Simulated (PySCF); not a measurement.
# MgB⁺: the SCF solver's settings

Aim: find out which solver settings change the answer for MgB⁺.

Method: method and basis as typed in the scripts; program: PySCF 2.14.0.

2 further runs of the same task are left out: 2 that didn't finish.

## (1) Starting geometry

MgB⁺: 2 atoms, charge 1, spin multiplicity 1.

Bond lengths: Mg1–B2 2.270 Å.

## (2) The run that the others are compared with

input.py

```python
from pyscf import gto, scf, mcscf, mrpt

mol = gto.M(
    atom='Mg 0 0 0; B 0 0 2.27',
    basis='3-21g',
    charge=1,
    spin=0,
    verbose=4,
)
mf = scf.RHF(mol)
mf = mf.density_fit(auxbasis='def2-universal-jkfit')
mf.kernel()
mc = mcscf.CASSCF(mf, 8, 10)
mc.kernel()
mc.analyze()
mrpt.NEVPT(mc).kernel()
mf.dip_moment()
print('orbital energies (hartree):', mf.mo_energy[..., max(0, mol.nelec[1]-3):mol.nelec[0]+3].round(4))
```

On the command line:

```sh
> OMP_NUM_THREADS=1 python input.py
```

The log of this run is left out.

Base result: E(SCF) = -222.613885 Eh, 8 cycles, E(CAS) − E(SCF) = -0.07035 Eh, NEVPT2 = -0.01194 Eh.

The bond length is a typed value, not an optimised one. The dipole of an ion depends on the origin.

## (3) Initial guess sap

Edit 1 changes initial guess: minao → sap.

Changes to input.py since step 2:

```diff
@@ -11,2 +11,3 @@
 mf = mf.density_fit(auxbasis='def2-universal-jkfit')
+mf.init_guess = 'sap'
 mf.kernel()
```

On the command line:

```sh
> OMP_NUM_THREADS=1 python input.py
```

The log of the run:

```text
PySCF version 2.14.0

[INPUT] verbose = 4
[INPUT] num. atoms = 2
[INPUT] num. electrons = 16
[INPUT] charge = 1
[INPUT] spin (= nelec alpha-beta = 2S) = 0
[INPUT] symmetry False subgroup None
[INPUT] Mole.unit = angstrom
[INPUT] Symbol           X                Y                Z      unit          X                Y                Z       unit  Magmom
[INPUT]  1 Mg     0.000000000000   0.000000000000   0.000000000000 AA    0.000000000000   0.000000000000   0.000000000000 Bohr   0.0
[INPUT]  2 B      0.000000000000   0.000000000000   2.270000000000 AA    0.000000000000   0.000000000000   4.289678302763 Bohr   0.0

nuclear repulsion = 13.9870628437004
number of shells = 12
number of NR pGTOs = 42
number of NR cGTOs = 22
basis = 3-21g
ecp = {}

******** <class 'pyscf.df.df_jk.DFRHF'> ********
method = DFRHF
initial guess = sap
damping factor = 0
level_shift factor = 0
DIIS = <class 'pyscf.scf.diis.CDIIS'>
diis_start_cycle = 1
diis_space = 8
diis_damp = 0
SCF conv_tol = 1e-09
SCF conv_tol_grad = None
SCF max_cycles = 50
direct_scf = False
Set gradient conv threshold to 3.16228e-05
Initial guess from superposition of atomic potentials (doi:10.1021/acs.jctc.8b01089)
This is the Gaussian fit version as described in doi:10.1063/5.0004046.
Found SAP basis sapgrasplarge

WARN: SAP basis coefficients must be equal or closeto total electronic charge: -17.0 !≃ 16
Check fails with value 1.0

  HOMO = -0.225075334311353  LUMO = -0.195876617805126  gap/eV = 0.79454
******** <class 'pyscf.df.df.DF'> ********
auxbasis = def2-universal-jkfit
init E= -222.567961583684
  HOMO = -0.433371394617102  LUMO = -0.223742173651166  gap/eV = 5.70430
cycle= 1 E= -222.610504588929  delta_E= -0.0425  |g|= 0.0786  |ddm|= 0.539
  HOMO = -0.477715013719033  LUMO = -0.206975528310417  gap/eV = 7.36720
cycle= 2 E= -222.613423107399  delta_E= -0.00292  |g|= 0.0169  |ddm|= 0.145
  HOMO = -0.471782602223508  LUMO = -0.204799246199386  gap/eV = 7.26499
cycle= 3 E= -222.613808529192  delta_E= -0.000385  |g|= 0.00883  |ddm|= 0.0552
  HOMO = -0.474727718560138  LUMO = -0.203179650275951  gap/eV = 7.38920
cycle= 4 E= -222.613884087792  delta_E= -7.56e-05  |g|= 0.000754  |ddm|= 0.0344
  HOMO = -0.474630029924065  LUMO = -0.203083207282096  gap/eV = 7.38917
cycle= 5 E= -222.613884908661  delta_E= -8.21e-07  |g|= 0.000172  |ddm|= 0.00475
  HOMO = -0.474620479977902  LUMO = -0.203069208749766  gap/eV = 7.38929
cycle= 6 E= -222.613884956672  delta_E= -4.8e-08  |g|= 1.58e-05  |ddm|= 0.00148
  HOMO = -0.474622980959251  LUMO = -0.203075039865106  gap/eV = 7.38920
cycle= 7 E= -222.613884956906  delta_E= -2.34e-10  |g|= 2.19e-06  |ddm|= 8.82e-05
  HOMO = -0.474622873784436  LUMO = -0.203074746247824  gap/eV = 7.38920
Extra cycle  E= -222.613884956913  delta_E= -6.42e-12  |g|= 1.03e-06  |ddm|= 7.58e-06
converged SCF energy = -222.613884956913

******** <class 'pyscf.mcscf.df.DFCASSCF'> ********
CAS (5e+5e, 8o), ncore = 3, nvir = 11
max_cycle_macro = 50
max_cycle_micro = 4
conv_tol = 1e-07
conv_tol_grad = None
orbital rotation max_stepsize = 0.02
orbital rotation threshold for CI restart = 0.01
augmented hessian ah_max_cycle = 30
augmented hessian ah_conv_tol = 1e-12
augmented hessian ah_linear dependence = 1e-14
augmented hessian ah_level shift = 1e-08
augmented hessian ah_start_tol = 2.5
augmented hessian ah_start_cycle = 3
augmented hessian ah_grad_trust_region = 3
kf_trust_region = 3
kf_interval = 4
ci_response_space = 4
ci_grad_trust_region = 3
with_dep4 0
natorb = False
canonicalization = True
sorting_mo_energy = False
ao2mo_level = 2
internal_rotation = False
******** <class 'pyscf.fci.direct_spin1.FCISolver'> ********
max. cycles = 50
conv_tol = 1e-08
davidson only = False
linear dependence = 1e-12
level shift = 0.001
max iter space = 12
nroots = 1
pspace_size = 400
spin = None
DFCASCI/DFCASSCF: density fitting for JK matrix and 2e integral transformation
CASCI E = -222.643792998556  S^2 = 0.0000000
Set conv_tol_grad to 0.000316228
macro iter   1 ( 21 JK    4 micro), CASSCF E = -222.676222854959  dE = -3.24298564e-02  S^2 = 0.0000000
               |grad[o]|=0.0567  |grad[c]|=0.0415  |ddm|=0.119  |maxRot[o]|=0.307
macro iter   2 ( 21 JK    4 micro), CASSCF E = -222.684132750941  dE = -7.90989598e-03  S^2 = 0.0000000
               |grad[o]|=0.0282  |grad[c]|=0.0192  |ddm|=0.0217  |maxRot[o]|=0.211
macro iter   3 ( 17 JK    4 micro), CASSCF E = -222.684187570174  dE = -5.48192326e-05  S^2 = 0.0000000
               |grad[o]|=0.00315  |grad[c]|=0.00211  |ddm|=0.000462  |maxRot[o]|=0.0639
macro iter   4 (  7 JK    2 micro), CASSCF E = -222.684197426271  dE = -9.85609702e-06  S^2 = 0.0000000
               |grad[o]|=0.00186  |grad[c]|=0.00486  |ddm|=0.0002  |maxRot[o]|=0.0699
macro iter   5 (  7 JK    2 micro), CASSCF E = -222.684204524937  dE = -7.09866555e-06  S^2 = 0.0000000
               |grad[o]|=0.00151  |grad[c]|=0.00495  |ddm|=0.000227  |maxRot[o]|=0.0699
macro iter   6 (  7 JK    2 micro), CASSCF E = -222.684210135863  dE = -5.61092645e-06  S^2 = 0.0000000
               |grad[o]|=0.00125  |grad[c]|=0.00532  |ddm|=0.00024  |maxRot[o]|=0.0699
macro iter   7 (  7 JK    2 micro), CASSCF E = -222.684214662696  dE = -4.52683270e-06  S^2 = 0.0000000
               |grad[o]|=0.00102  |grad[c]|=0.00583  |ddm|=0.00026  |maxRot[o]|=0.0699
macro iter   8 (  7 JK    2 micro), CASSCF E = -222.684218219238  dE = -3.55654186e-06  S^2 = 0.0000000
               |grad[o]|=0.000802  |grad[c]|=0.00641  |ddm|=0.000277  |maxRot[o]|=0.0699
macro iter   9 (  7 JK    2 micro), CASSCF E = -222.684220869886  dE = -2.65064801e-06  S^2 = 0.0000000
               |grad[o]|=0.000597  |grad[c]|=0.00687  |ddm|=0.000304  |maxRot[o]|=0.0699
macro iter  10 (  7 JK    2 micro), CASSCF E = -222.684222741639  dE = -1.87175360e-06  S^2 = 0.0000000
               |grad[o]|=0.000394  |grad[c]|=0.00558  |ddm|=0.000332  |maxRot[o]|=0.0699
macro iter  11 (  7 JK    2 micro), CASSCF E = -222.684223586378  dE = -8.44738452e-07  S^2 = 0.0000000
               |grad[o]|=0.000186  |grad[c]|=0.00564  |ddm|=6.67e-05  |maxRot[o]|=0.0699
macro iter  12 (  6 JK    1 micro), CASSCF E = -222.684224542176  dE = -9.55798299e-07  S^2 = 0.0000000
               |grad[o]|=0.000107  |grad[c]|=0.0138  |ddm|=0.000152  |maxRot[o]|=0.0799
macro iter  13 (  6 JK    1 micro), CASSCF E = -222.684225738624  dE = -1.19644821e-06  S^2 = 0.0000000
               |grad[o]|=8.01e-05  |grad[c]|=0.0181  |ddm|=0.0002  |maxRot[o]|=0.0799
macro iter  14 (  6 JK    1 micro), CASSCF E = -222.684227194318  dE = -1.45569365e-06  S^2 = 0.0000000
               |grad[o]|=7.81e-05  |grad[c]|=0.0211  |ddm|=0.000226  |maxRot[o]|=0.0799
macro iter  15 (  6 JK    1 micro), CASSCF E = -222.684228856993  dE = -1.66267523e-06  S^2 = 0.0000000
               |grad[o]|=8.25e-05  |grad[c]|=0.0228  |ddm|=0.00024  |maxRot[o]|=0.0799
macro iter  16 (  6 JK    1 micro), CASSCF E = -222.684230644293  dE = -1.78730039e-06  S^2 = 0.0000000
               |grad[o]|=8.61e-05  |grad[c]|=0.0231  |ddm|=0.000243  |maxRot[o]|=0.0799
macro iter  17 (  6 JK    1 micro), CASSCF E = -222.684232463591  dE = -1.81929784e-06  S^2 = 0.0000000
               |grad[o]|=8.68e-05  |grad[c]|=0.022  |ddm|=0.000238  |maxRot[o]|=0.0799
macro iter  18 (  6 JK    1 micro), CASSCF E = -222.684234225569  dE = -1.76197767e-06  S^2 = 0.0000000
               |grad[o]|=8.37e-05  |grad[c]|=0.0197  |ddm|=0.000225  |maxRot[o]|=0.0799
macro iter  19 (  6 JK    1 micro), CASSCF E = -222.684235852308  dE = -1.62673874e-06  S^2 = 0.0000000
               |grad[o]|=7.75e-05  |grad[c]|=0.0163  |ddm|=0.000207  |maxRot[o]|=0.0799
macro iter  20 (  6 JK    1 micro), CASSCF E = -222.684237280766  dE = -1.42845855e-06  S^2 = 0.0000000
               |grad[o]|=6.86e-05  |grad[c]|=0.0123  |ddm|=0.000183  |maxRot[o]|=0.0799
macro iter  21 (  6 JK    1 micro), CASSCF E = -222.684238462906  dE = -1.18214024e-06  S^2 = 0.0000000
               |grad[o]|=5.78e-05  |grad[c]|=0.0081  |ddm|=0.000155  |maxRot[o]|=0.0799
macro iter  22 (  6 JK    1 micro), CASSCF E = -222.684239363937  dE = -9.01030234e-07  S^2 = 0.0000000
               |grad[o]|=4.56e-05  |grad[c]|=0.00413  |ddm|=0.000123  |maxRot[o]|=0.0799
macro iter  23 (  4 JK    1 micro), CASSCF E = -222.684239701201  dE = -3.37264396e-07  S^2 = 0.0000000
               |grad[o]|=3.24e-05  |grad[c]|=0.000375  |ddm|=2.23e-05  |maxRot[o]|= 0.04
macro iter  24 (  1 JK    1 micro), CASSCF E = -222.684239701222  dE = -2.05204742e-11  S^2 = 0.0000000
               |grad[o]|=2.56e-05  |grad[c]|=4.68e-06  |ddm|=    0  |maxRot[o]|=    0
1-step CASSCF converged in  24 macro (186 JK  41 micro) steps
CASSCF canonicalization
Density matrix diagonal elements [1.99999244 1.99999922 1.99999922 1.91025619 1.73805738 0.23749026
 0.05710265 0.05710265]
CASSCF energy = -222.684239701222
CASCI E = -222.684239701222  E(CI) = -51.5407768483856  S^2 = 0.0000000
Natural occ [1.99999922 1.99999922 1.99999526 1.92078252 1.73641101 0.22860748
 0.05710265 0.05710265]
Natural orbital (expansion on meta-Lowdin AOs) in CAS space
               #1        #2        #3        #4        #5
0 Mg 1s         -0.00000  -0.00000   0.00088  -0.00017  -0.00031
0 Mg 2s         -0.00000  -0.00000  -0.12259   0.00082   0.00006
0 Mg 3s         -0.00000  -0.00000  -0.00078   0.44562  -0.57395
0 Mg 4s          0.00000   0.00000  -0.00175  -0.05952   0.05980
0 Mg 2px         0.92474   0.38055  -0.00000  -0.00000   0.00000
0 Mg 2py         0.38055  -0.92474  -0.00000  -0.00000   0.00000
0 Mg 2pz         0.00000   0.00000   0.12477   0.00247  -0.00027
0 Mg 3px         0.00312   0.00128  -0.00000   0.00000  -0.00000
0 Mg 3py         0.00128  -0.00312  -0.00000   0.00000  -0.00000
0 Mg 3pz         0.00000   0.00000  -0.00370   0.01652   0.01888
0 Mg 4px        -0.00387  -0.00159   0.00000  -0.00000  -0.00000
0 Mg 4py        -0.00159   0.00387   0.00000  -0.00000  -0.00000
0 Mg 4pz        -0.00000  -0.00000  -0.00297  -0.04156   0.01260
1 B 1s           0.00000   0.00000  -0.98453   0.00106  -0.00114
1 B 2s          -0.00000  -0.00000  -0.00019   0.81676   0.57106
1 B 3s           0.00000   0.00000   0.00723   0.02170   0.04279
1 B 2px         -0.00089  -0.00037   0.00000  -0.00000  -0.00000
1 B 2py         -0.00037   0.00089   0.00000  -0.00000  -0.00000
1 B 2pz          0.00000   0.00000  -0.00266  -0.35752   0.58179
1 B 3px          0.00027   0.00011  -0.00000  -0.00000   0.00000
1 B 3py          0.00011  -0.00027  -0.00000  -0.00000   0.00000
1 B 3pz          0.00000   0.00000  -0.00300  -0.02179  -0.00859
               #6        #7        #8
0 Mg 1s          0.00083  -0.00000   0.00000
0 Mg 2s         -0.00425  -0.00000   0.00000
0 Mg 3s          0.66224  -0.00000   0.00000
0 Mg 4s         -0.07900   0.00000  -0.00000
0 Mg 2px        -0.00000  -0.00033   0.00096
0 Mg 2py        -0.00000   0.00096   0.00033
0 Mg 2pz        -0.00296   0.00000  -0.00000
0 Mg 3px        -0.00000   0.01219  -0.03562
0 Mg 3py        -0.00000  -0.03562  -0.01219
0 Mg 3pz        -0.14197  -0.00000   0.00000
0 Mg 4px         0.00000   0.00809  -0.02363
0 Mg 4py         0.00000  -0.02363  -0.00809
0 Mg 4pz         0.04096   0.00000  -0.00000
1 B 1s          -0.00269  -0.00000   0.00000
1 B 2s          -0.04434   0.00000  -0.00000
1 B 3s          -0.12583  -0.00000   0.00000
1 B 2px         -0.00000  -0.32206   0.94068
1 B 2py         -0.00000   0.94068   0.32206
1 B 2pz          0.71799  -0.00000   0.00000
1 B 3px         -0.00000   0.03133  -0.09150
1 B 3py         -0.00000  -0.09150  -0.03133
1 B 3pz          0.00495   0.00000  -0.00000
<mo_coeff-mcscf|mo_coeff-hf>  1      1        0.99999979
<mo_coeff-mcscf|mo_coeff-hf>  2      3        0.99121911
<mo_coeff-mcscf|mo_coeff-hf>  3      4        0.99153487
<mo_coeff-mcscf|mo_coeff-hf>  4      2       -0.98434003
<mo_coeff-mcscf|mo_coeff-hf>  5      5        1.00000000
<mo_coeff-mcscf|mo_coeff-hf>  6      6        1.00000000
<mo_coeff-mcscf|mo_coeff-hf>  7      7        0.99963566
<mo_coeff-mcscf|mo_coeff-hf>  8      8        0.99830743
<mo_coeff-mcscf|mo_coeff-hf>  9      9        0.94826609
<mo_coeff-mcscf|mo_coeff-hf>  10     10       0.73070003
<mo_coeff-mcscf|mo_coeff-hf>  10     13      -0.50523221
<mo_coeff-mcscf|mo_coeff-hf>  11     11       0.73070003
<mo_coeff-mcscf|mo_coeff-hf>  11     12      -0.50523221
<mo_coeff-mcscf|mo_coeff-hf>  12     11       0.65360662
<mo_coeff-mcscf|mo_coeff-hf>  12     12       0.65098375
<mo_coeff-mcscf|mo_coeff-hf>  13     10       0.65360662
<mo_coeff-mcscf|mo_coeff-hf>  13     13       0.65098375
<mo_coeff-mcscf|mo_coeff-hf>  14     14       0.98861201
<mo_coeff-mcscf|mo_coeff-hf>  15     15       0.96936587
<mo_coeff-mcscf|mo_coeff-hf>  16     17       0.97718061
<mo_coeff-mcscf|mo_coeff-hf>  17     16       0.97718061
<mo_coeff-mcscf|mo_coeff-hf>  18     18       0.98676876
<mo_coeff-mcscf|mo_coeff-hf>  19     19       0.51466762
<mo_coeff-mcscf|mo_coeff-hf>  19     20       0.81623443
<mo_coeff-mcscf|mo_coeff-hf>  20     19       0.81623443
<mo_coeff-mcscf|mo_coeff-hf>  20     20      -0.51466762
<mo_coeff-mcscf|mo_coeff-hf>  21     21       0.98964918
<mo_coeff-mcscf|mo_coeff-hf>  22     22       0.99930842
** Largest CI components **
  [alpha occ-orbitals] [beta occ-orbitals]            CI coefficient
  [0 1 2 3 4]          [0 1 2 3 4]                     0.906309639592
  [0 1 2 3 5]          [0 1 2 3 5]                    -0.324560323773
  [0 1 2 4 6]          [0 1 2 4 6]                    -0.121248199763
  [0 1 2 4 7]          [0 1 2 4 7]                    -0.121248199763
 ** Mulliken pop on meta-lowdin orthogonal AOs  **
 ** Mulliken pop  **
pop of  0 Mg 1s           2.00000
pop of  0 Mg 2s           1.99991
pop of  0 Mg 3s           1.05371
pop of  0 Mg 4s           0.01447
pop of  0 Mg 2px          1.99994
pop of  0 Mg 2py          1.99994
pop of  0 Mg 2pz          1.99960
pop of  0 Mg 3px          0.00010
pop of  0 Mg 3py          0.00010
pop of  0 Mg 3pz          0.00599
pop of  0 Mg 4px          0.00007
pop of  0 Mg 4py          0.00007
pop of  0 Mg 4pz          0.00413
pop of  1 B 1s            1.99981
pop of  1 B 2s            1.84809
pop of  1 B 3s            0.00782
pop of  1 B 2px           0.05645
pop of  1 B 2py           0.05645
pop of  1 B 2pz           0.95120
pop of  1 B 3px           0.00053
pop of  1 B 3py           0.00053
pop of  1 B 3pz           0.00109
 ** Mulliken atomic charges  **
charge of    0Mg =      0.92197
charge of    1B =      0.07803
Mulliken spin population analysis on meta-Lowdin AOs:
 ** Mulliken pop on meta-lowdin orthogonal AOs  **
 ** Mulliken pop  **
pop of  0 Mg 1s          -0.00000
pop of  0 Mg 2s           0.00000
pop of  0 Mg 3s           0.00000
pop of  0 Mg 4s           0.00000
pop of  0 Mg 2px         -0.00000
pop of  0 Mg 2py          0.00000
pop of  0 Mg 2pz          0.00000
pop of  0 Mg 3px         -0.00000
pop of  0 Mg 3py         -0.00000
pop of  0 Mg 3pz          0.00000
pop of  0 Mg 4px         -0.00000
pop of  0 Mg 4py         -0.00000
pop of  0 Mg 4pz         -0.00000
pop of  1 B 1s           -0.00000
pop of  1 B 2s            0.00000
pop of  1 B 3s            0.00000
pop of  1 B 2px          -0.00000
pop of  1 B 2py          -0.00000
pop of  1 B 2pz          -0.00000
pop of  1 B 3px          -0.00000
pop of  1 B 3py          -0.00000
pop of  1 B 3pz          -0.00000
 ** Mulliken atomic charges  **
charge of    0Mg =     12.00000
charge of    1B =      5.00000
spop of 0 Mg 1s        -0.00000
spop of 0 Mg 2s         0.00000
spop of 0 Mg 3s         0.00000
spop of 0 Mg 4s         0.00000
spop of 0 Mg 2px       -0.00000
spop of 0 Mg 2py        0.00000
spop of 0 Mg 2pz        0.00000
spop of 0 Mg 3px       -0.00000
spop of 0 Mg 3py       -0.00000
spop of 0 Mg 3pz        0.00000
spop of 0 Mg 4px       -0.00000
spop of 0 Mg 4py       -0.00000
spop of 0 Mg 4pz       -0.00000
spop of 1 B 1s         -0.00000
spop of 1 B 2s          0.00000
spop of 1 B 3s          0.00000
spop of 1 B 2px        -0.00000
spop of 1 B 2py        -0.00000
spop of 1 B 2pz        -0.00000
spop of 1 B 3px        -0.00000
spop of 1 B 3py        -0.00000
spop of 1 B 3pz        -0.00000
Mulliken atomic spins:
spin of  0Mg =      0.00000
spin of  1B =     -0.00000

******** <class 'pyscf.mrpt.nevpt2.NEVPT'> ********
NEVPT2 (5e+5e, 8o), ncore = 3, nvir = 11
root = 0

WARN: Active orbitals [0 1] (occs = [1.99999922 1.99999922]) are canonicalized with core orbitals

Natural occ [1.99999922 1.99999922 1.99999526 1.92078252 1.73641101 0.22860748
 0.05710265 0.05710265]
Natural orbital (expansion on meta-Lowdin AOs) in CAS space
               #1        #2        #3        #4        #5
0 Mg 1s          0.00000   0.00000   0.00088  -0.00017  -0.00031
0 Mg 2s          0.00000   0.00000  -0.12259   0.00082   0.00006
0 Mg 3s          0.00000   0.00000  -0.00078   0.44562  -0.57395
0 Mg 4s         -0.00000  -0.00000  -0.00175  -0.05952   0.05980
0 Mg 2px         0.65491   0.75569  -0.00000  -0.00000   0.00000
0 Mg 2py         0.75569  -0.65491  -0.00000  -0.00000   0.00000
0 Mg 2pz         0.00000   0.00000   0.12477   0.00247  -0.00027
0 Mg 3px         0.00221   0.00255  -0.00000   0.00000  -0.00000
0 Mg 3py         0.00255  -0.00221  -0.00000   0.00000  -0.00000
0 Mg 3pz         0.00000   0.00000  -0.00370   0.01652   0.01888
0 Mg 4px        -0.00274  -0.00317   0.00000  -0.00000  -0.00000
0 Mg 4py        -0.00317   0.00274   0.00000  -0.00000  -0.00000
0 Mg 4pz        -0.00000  -0.00000  -0.00297  -0.04156   0.01260
1 B 1s          -0.00000  -0.00000  -0.98453   0.00106  -0.00114
1 B 2s          -0.00000  -0.00000  -0.00019   0.81676   0.57106
1 B 3s           0.00000   0.00000   0.00723   0.02170   0.04279
1 B 2px         -0.00063  -0.00073   0.00000  -0.00000  -0.00000
1 B 2py         -0.00073   0.00063   0.00000  -0.00000  -0.00000
1 B 2pz          0.00000   0.00000  -0.00266  -0.35752   0.58179
1 B 3px          0.00019   0.00022  -0.00000  -0.00000   0.00000
1 B 3py          0.00022  -0.00019  -0.00000  -0.00000   0.00000
1 B 3pz          0.00000   0.00000  -0.00300  -0.02179  -0.00859
               #6        #7        #8
0 Mg 1s          0.00083  -0.00000   0.00000
0 Mg 2s         -0.00425  -0.00000   0.00000
0 Mg 3s          0.66224  -0.00000   0.00000
0 Mg 4s         -0.07900   0.00000  -0.00000
0 Mg 2px        -0.00000  -0.00033   0.00096
0 Mg 2py        -0.00000   0.00096   0.00033
0 Mg 2pz        -0.00296   0.00000  -0.00000
0 Mg 3px        -0.00000   0.01219  -0.03562
0 Mg 3py        -0.00000  -0.03562  -0.01219
0 Mg 3pz        -0.14197  -0.00000   0.00000
0 Mg 4px         0.00000   0.00809  -0.02363
0 Mg 4py         0.00000  -0.02363  -0.00809
0 Mg 4pz         0.04096   0.00000  -0.00000
1 B 1s          -0.00269  -0.00000   0.00000
1 B 2s          -0.04434   0.00000  -0.00000
1 B 3s          -0.12583  -0.00000   0.00000
1 B 2px         -0.00000  -0.32206   0.94068
1 B 2py         -0.00000   0.94068   0.32206
1 B 2pz          0.71799  -0.00000   0.00000
1 B 3px         -0.00000   0.03133  -0.09150
1 B 3py         -0.00000  -0.09150  -0.03133
1 B 3pz          0.00495   0.00000  -0.00000
<CAS-nat-orb|mo-hf>  4      5        0.99427430
<CAS-nat-orb|mo-hf>  5      6        0.99427430
<CAS-nat-orb|mo-hf>  6      2       -0.98437463
<CAS-nat-orb|mo-hf>  7      7        0.97630418
<CAS-nat-orb|mo-hf>  8      8        0.97366496
<CAS-nat-orb|mo-hf>  9      9        0.94513248
<CAS-nat-orb|mo-hf>  10     11       0.66826647
<CAS-nat-orb|mo-hf>  10     12      -0.61438607
<CAS-nat-orb|mo-hf>  11     10       0.66826647
<CAS-nat-orb|mo-hf>  11     13      -0.61438607
Using density fitting integrals for NEVPT2
Sr    (-1)',   E = -0.00418049767953
Si    (+1)',   E = -0.00000281657138
Sijrs (0)  ,   E = -0.00034189299434
Sijr  (+1) ,   E = -0.00014517335458
Srsi  (-1) ,   E = -0.00142630020938
Srs   (-2) ,   E = -0.00538704240295
Sij   (+2) ,   E = -0.00001711495294
Sir   (0)' ,   E = -0.00043479805614
Nevpt2 Energy = -0.011935636221243

WARN: System has nonzero charge 1; the dipole moment is origin-dependent.
Location of origin: [0. 0. 0.]

Dipole moment(X, Y, Z, Debye):  0.00000,  0.00000,  0.23169
orbital energies (hartree): [-2.5051 -0.7607 -0.4746 -0.2031 -0.1802 -0.1802]
```

Wall time 4.8 s (1 thread of Arm Neoverse V2, shared host).

Outcome: E(SCF) = -222.613885 Eh (no change), 7 cycles, E(CAS) − E(SCF) = -0.07035 Eh, NEVPT2 = -0.01194 Eh.

Natural occupations of the active orbitals: 2.00, 2.00, 2.00, 1.92, 1.74, 0.23, 0.06, 0.06. 2 lie more than 0.1 from a whole number, so several configurations matter.

(Part 1 of 3 ends here.)
